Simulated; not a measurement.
According to the unnamed program at the PBE+D3(BJ) level (PAW), Ru in the hcp (Mg type) structure (P6_3/mmc) relaxes to a = 2.698 Å, c = 4.265 Å. Ru has 12 nearest neighbours from 2.64 Å (anticuboctahedral).

Electronic character: metallic (no gap).

An equation-of-state fit gives a bulk modulus of 333 GPa. The relaxed-ion elastic constants in GPa are C11 = 610, C12 = 194, C13 = 177, C33 = 686, C44 = 200. The elastic constants imply a Debye temperature near 571 K.

Measured, for comparison: V (Å³/atom) 13.45 [static lattice; 0 K; as given in K. Lejaeghere, V. Van Speybroeck, G. Van Oost et al., Critical reviews in solid state and materials sciences (2013), arXiv:1204.2733] against 13.45; B₀ (GPa) 318 [static lattice; 0 K; as given in Vázquez-Parga, Fernández-Martínez, Viñes, J. Chem. Theory Comput. (2023), doi:10.1021/acs.jctc.3c00612] against 333; C11 (GPa) 563 [temperature not stated; as given in Michael J. Mehl, Dimitrios A. Papaconstantopoulos, Physical review. B, Condensed matter (1996), arXiv:mtrl-th/9602003] against 610. The calculation is for a static lattice.

Symmetry was held in the PBE+D3(BJ) relaxation. The run is not spin-polarised. The pairwise dispersion correction was not fitted to metals. As this level gives no gap, shear constants depend on the k-mesh and smearing (Fermi–Dirac, 0.1 eV here). Axis ratios of metals converge slowly with the k-mesh, so a and c are less sure than the volume. Spin–orbit coupling is left out wherever it is not named.

Potentials: the later of the program's two PAW sets.
